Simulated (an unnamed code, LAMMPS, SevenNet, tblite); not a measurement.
# Ladder of methods for the lattice constant a of zinc-blende CdS (metastable phase)

Reference value: 5.832 Å (measured, room temperature, no zero-point or thermal correction, our sources range from 5.818 to 5.832; as tabulated in arXiv:1206.3780).

```tsv
level (code)	value (Å)	difference (%)
ionic model grunwald2012 (rigid ions, LAMMPS)	5.827	-0.09
GFN1-xTB (tblite)	6.017	+3.17
SevenNet-0	5.942	+1.89
LDA (unnamed code)	5.757	-1.29
PBE (unnamed code)	5.927	+1.63
PBE-D3(BJ) (unnamed code)	5.853	+0.36
PBE-D4 (unnamed code)	5.853	+0.36
r²SCAN (unnamed code)	5.878	+0.79
r²SCAN+rVV10 (unnamed code)	5.850	+0.31
LC-ωPBE (unnamed code)	5.808	-0.41
PBE0 (unnamed code)	5.881	+0.84
Hartree–Fock (unnamed code)	6.038	+3.53
```

The reference is not for a static lattice or low temperature, so close values are not ranked against it. Off by more than 1.25 %, or 1.75 % on the side where a correction would as a rule narrow the miss (bounds picked here): Hartree–Fock (+3.53 %), GFN1-xTB (+3.17 %), SevenNet-0 (+1.89 %), PBE (+1.63 %).

The reference isn't brought to a static lattice, while the calculations are for one, so the differences are not the levels' errors alone. A static lattice is as a rule a little smaller than the measured one.  GFN1-xTB: the method was fitted mainly to molecules. GFN1-xTB: the gap of the solid is closed in this run. GFN1-xTB: the run uses a supercell at the zone centre in place of a k mesh. Hartree–Fock: the cell is over a tenth larger than the published one: the level's own overestimate first of all, though another phase or state, or a fault of the published cell, is possible. Cutoffs and k meshes differ between the levels. The unnamed code's density-functional and Hartree–Fock values are scalar-relativistic unless marked +SOC, with PAW data made under PBE.

Empirical potentials (ionic model grunwald2012) are fitted to chosen data: where that held the value shown, agreement is built in, and what lay outside the fit can be far off. Machine-learned potentials (SevenNet-0) are trained on DFT data: a solid inside that data is no test of them.

Differences are worked out from the printed values.

The unnamed code is a first-principles code.
